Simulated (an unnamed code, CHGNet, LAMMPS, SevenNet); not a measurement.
# Vacancy formation energy of bcc V: levels of theory against measurement

Reference value: 2.15 ± 0.05 eV (measured, midpoint of the printed range, monovacancy, our sources range from 2.07 to 2.15; as tabulated in Byggmästar et al. (2020), arXiv:2006.14365).

```json
[
 {"level (code)": "MEAM library.meam-V (LAMMPS)", "value (eV)": "1.34", "difference (eV)": "-0.81"},
 {"level (code)": "ReaxFF V_O_C_H (LAMMPS)", "value (eV)": "4.73", "difference (eV)": "+2.58"},
 {"level (code)": "CHGNet 0.3.0", "value (eV)": "1.73", "difference (eV)": "-0.42"},
 {"level (code)": "SevenNet-0", "value (eV)": "2.42", "difference (eV)": "+0.27"},
 {"level (code)": "PBE (unnamed code)", "value (eV)": "2.52", "difference (eV)": "+0.37"},
 {"level (code)": "r²SCAN (unnamed code)", "value (eV)": "2.65", "difference (eV)": "+0.50"},
 {"level (code)": "HSE06 (unnamed code)", "value (eV)": "1.90", "difference (eV)": "-0.25"}
]
```

Leaving aside HSE06 (doubt noted below): Once the reference is moved by up to 0.15 eV (a margin picked here for doubts on the reference and the settings, and for temperature and zero-point motion) and values within 0.033 eV count as equal, the nearest can be SevenNet-0 (+0.27 eV) or CHGNet 0.3.0 (-0.42 eV). Farthest off among them: ReaxFF V_O_C_H (+2.58 eV).

Sites in the supercell: MEAM library.meam-V 250, ReaxFF V_O_C_H 128, CHGNet 0.3.0 128, SevenNet-0 128, PBE 54, r²SCAN 54, HSE06 54. HSE06: the k mesh is coarse. HSE06: exact exchange on metals is sensitive to the k mesh and can open a false gap. Each level is taken at its own relaxed cell. The unnamed code's density-functional and Hartree–Fock values are scalar-relativistic unless marked +SOC, with PAW data made under PBE.

Empirical potentials (MEAM library.meam-V, ReaxFF V_O_C_H) are fitted to chosen data: where that held the value shown, agreement is built in, and what lay outside the fit can be far off. ReaxFF V_O_C_H was made for reactions on vanadium oxide catalysts, so a vacancy in the pure metal is far from its purpose. Machine-learned potentials (CHGNet 0.3.0, SevenNet-0) are trained on DFT data: a solid inside that data is no test of them.

Differences are worked out from the printed values.

The unnamed code is an electronic-structure program.
